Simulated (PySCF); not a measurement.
Level of theory: PBE-D3(BJ)/def2-TZVP // r2SCAN-D4/def2-SVP run with PySCF.

```python
import json, numpy as np
from pyscf import gto, dft
from fastk import lowrank_exchange
atoms = """
S      0.676680     0.000000     0.000000
H     -0.676680     0.000000     0.000000
"""
def scf(charge, spin, dm0=None):
    mol = gto.M(atom=atoms, basis='def2-tzvp', ecp={}, charge=charge, spin=spin, verbose=4, max_memory=1540)
    mf = dft.KS(mol, xc='pbe').density_fit(auxbasis="def2-universal-jkfit")
    mf.disp = 'd3bj'
    mf.grids.level = 3
    mf.conv_tol = 1e-8
    mf.max_cycle = 60
    mf.kernel(dm0)
    if not mf.converged:
        mf = mf.newton().run(mf.mo_coeff, mf.mo_occ).undo_soscf()
    return mf
mf = scf(0, 1)
lowrank_exchange(mf)  # same exchange matrices as the stock routine, built faster for response steps
mo, _, stable, _ = mf.stability(return_status=True)
if not stable:
    mf.kernel(mf.make_rdm1(mo, mf.mo_occ))
e, occ = np.ravel(mf.mo_energy), np.ravel(mf.mo_occ)
ev = 27.211386245988
occupied, empty = np.sort(e[occ > 0]) * ev, np.sort(e[occ == 0]) * ev
print("highest occupied levels (eV):", np.round(occupied[-6:], 3))
print("lowest empty levels (eV):", np.round(empty[:6], 3))
res = dict(converged=bool(mf.converged), energy=mf.e_tot, dispersion=float(mf.get_dispersion()) if mf.do_disp() else 0.0, nlc=bool(mf.do_nlc()), nao=mf.mol.nao, cycles=mf.cycles,
           occupied=occupied[-8:].tolist(), empty=empty[:8].tolist(), dipole=mf.dip_moment().tolist(), s2=float(mf.spin_square()[0]),
           mulliken=mf.mulliken_pop(verbose=3)[1].tolist(), meta_lowdin=mf.mulliken_meta(verbose=3)[1].tolist())
res["spin_pop"] = mf.mulliken_spin_pop(verbose=3)[1].tolist()
json.dump(res, open("result.json", "w"))
```

Output (fastk is a local helper that only speeds up exchange builds; the second block of atomic charges is the meta-Löwdin one):

```
nuclear repulsion = 6.25615902252173
number of shells = 17
number of NR pGTOs = 71
number of NR cGTOs = 43
basis = def2-tzvp
ecp = {}

******** <class 'pyscf.df.df_jk.DFUKS'> ********
method = DFUKS
initial guess = minao
damping factor = 0
level_shift factor = 0
DIIS = <class 'pyscf.scf.diis.CDIIS'>
diis_start_cycle = 1
diis_space = 8
diis_damp = 0
SCF conv_tol = 1e-08
SCF conv_tol_grad = None
SCF max_cycles = 60
direct_scf = False
number electrons alpha = 9  beta = 8
XC library pyscf.dft.libxc version 7.1.2
    S. Lehtola, C. Steigemann, M. J. T. Oliveira, and M. A. L. Marques,  SoftwareX 7, 1–5 (2018)
XC functionals = pbe
    J. P. Perdew, K. Burke, and M. Ernzerhof,  Phys. Rev. Lett. 77, 3865 (1996)
    J. P. Perdew, K. Burke, and M. Ernzerhof,  Phys. Rev. Lett. 78, 1396 (1997)
    J. P. Perdew, K. Burke, and M. Ernzerhof,  Phys. Rev. Lett. 77, 3865 (1996)
    J. P. Perdew, K. Burke, and M. Ernzerhof,  Phys. Rev. Lett. 78, 1396 (1997)
radial grids:
    Treutler-Ahlrichs [JCP 102, 346 (1995); DOI:10.1063/1.469408] (M4) radial grids

becke partition: Becke, JCP 88, 2547 (1988); DOI:10.1063/1.454033
grids dens level: 3
symmetrized grids: False
small_rho_cutoff = 0
tot grids = 28688
Calc dispersion correction with DFTD3.
Parameters: xc=pbe, version=d3bj, atm=False
init E= -398.514257025894
  alpha nocc = 9  HOMO = -0.268847178110805  LUMO = -0.020385707819198

WARN: beta  nocc = 8  HOMO -0.268847178110843 >= LUMO -0.268847178110805

WARN: HOMO -0.268847178110805 >= LUMO -0.268847178110805

cycle= 1 E= -398.571825070031  delta_E= -0.0576  |g|= 0.0971  |ddm|= 0.713
  alpha nocc = 9  HOMO = -0.218408105384341  LUMO = 0.000374523676168081
  beta  nocc = 8  HOMO = -0.203670372022091  LUMO = -0.19829068424467
  HOMO = -0.203670372022  LUMO = -0.198290684245  gap/eV = 0.14639
cycle= 2 E= -398.574267649885  delta_E= -0.00244  |g|= 0.072  |ddm|= 0.191
  alpha nocc = 9  HOMO = -0.241880412609145  LUMO = -0.00573728375061933
  beta  nocc = 8  HOMO = -0.228125465070657  LUMO = -0.216617633663699
  HOMO = -0.228125465071  LUMO = -0.216617633664  gap/eV = 0.31314
cycle= 3 E= -398.577428954215  delta_E= -0.00316  |g|= 0.03  |ddm|= 0.116
  alpha nocc = 9  HOMO = -0.239024931962685  LUMO = -0.00598913560572001
  beta  nocc = 8  HOMO = -0.225795895774648  LUMO = -0.211258810358988
  HOMO = -0.225795895775  LUMO = -0.211258810359  gap/eV = 0.39557
cycle= 4 E= -398.577852139158  delta_E= -0.000423  |g|= 0.00387  |ddm|= 0.026
  alpha nocc = 9  HOMO = -0.237622032453039  LUMO = -0.00518551115171206
  beta  nocc = 8  HOMO = -0.224609440437259  LUMO = -0.209234719227162
  HOMO = -0.224609440437  LUMO = -0.209234719227  gap/eV = 0.41837
cycle= 5 E= -398.577858442968  delta_E= -6.3e-06  |g|= 0.00251  |ddm|= 0.00575
  alpha nocc = 9  HOMO = -0.23785209556489  LUMO = -0.00549234964589118
  beta  nocc = 8  HOMO = -0.224877950883221  LUMO = -0.209299928629668
  HOMO = -0.224877950883  LUMO = -0.20929992863  gap/eV = 0.42390
cycle= 6 E= -398.577862320998  delta_E= -3.88e-06  |g|= 0.000161  |ddm|= 0.00218
  alpha nocc = 9  HOMO = -0.237841286293193  LUMO = -0.0054789555642536
  beta  nocc = 8  HOMO = -0.224864105547984  LUMO = -0.209302978019705
  HOMO = -0.224864105548  LUMO = -0.20930297802  gap/eV = 0.42344
cycle= 7 E= -398.577862342025  delta_E= -2.1e-08  |g|= 1.83e-05  |ddm|= 0.000181
  alpha nocc = 9  HOMO = -0.237844817083662  LUMO = -0.00548225555737147
  beta  nocc = 8  HOMO = -0.224865660209124  LUMO = -0.209302712158995
  HOMO = -0.224865660209  LUMO = -0.209302712159  gap/eV = 0.42349
cycle= 8 E= -398.577862342442  delta_E= -4.17e-10  |g|= 2.92e-06  |ddm|= 2.92e-05
  alpha nocc = 9  HOMO = -0.237844360435414  LUMO = -0.00548100038067645
  beta  nocc = 8  HOMO = -0.224864779592357  LUMO = -0.209302035611103
  HOMO = -0.224864779592  LUMO = -0.209302035611  gap/eV = 0.42348
Extra cycle  E= -398.577862342448  delta_E= -5.57e-12  |g|= 1.8e-06  |ddm|= 5.4e-06
converged SCF energy = -398.577862342448  <S^2> = 0.75392826  2S+1 = 2.0039244
uhf_internal: lowest eigs of H = [1.30221363e-06 2.73964159e-01 3.74721662e-01]
<class 'pyscf.df.df_jk.DFUKS'> wavefunction is stable in the internal stability analysis
highest occupied levels (eV): [-17.317 -10.111  -9.775  -7.765  -6.472  -6.119]
lowest empty levels (eV): [-5.695 -0.43  -0.149  3.85   4.166  6.361]
Calc dispersion correction with DFTD3.
Parameters: xc=pbe, version=d3bj, atm=False
Dipole moment(X, Y, Z, Debye): -0.86932, -0.00000, -0.00000
 ** Mulliken atomic charges   ( Nelec_alpha | Nelec_beta ) **
charge of  0S =     -0.16669  (     8.59646      7.57023 )
charge of  1H =      0.16669  (     0.40354      0.42977 )
 ** Mulliken pop alpha/beta on meta-lowdin orthogonal AOs **
 ** Mulliken atomic charges   ( Nelec_alpha | Nelec_beta ) **
charge of  0S =     -0.11611  (     8.56795      7.54816 )
charge of  1H =      0.11611  (     0.43205      0.45184 )
 ** Mulliken Spin Density (per atom)  **
spin density of  0 S =      1.02624
spin density of  1 H =     -0.02624
```

Cost: very roughly 4 core-seconds.
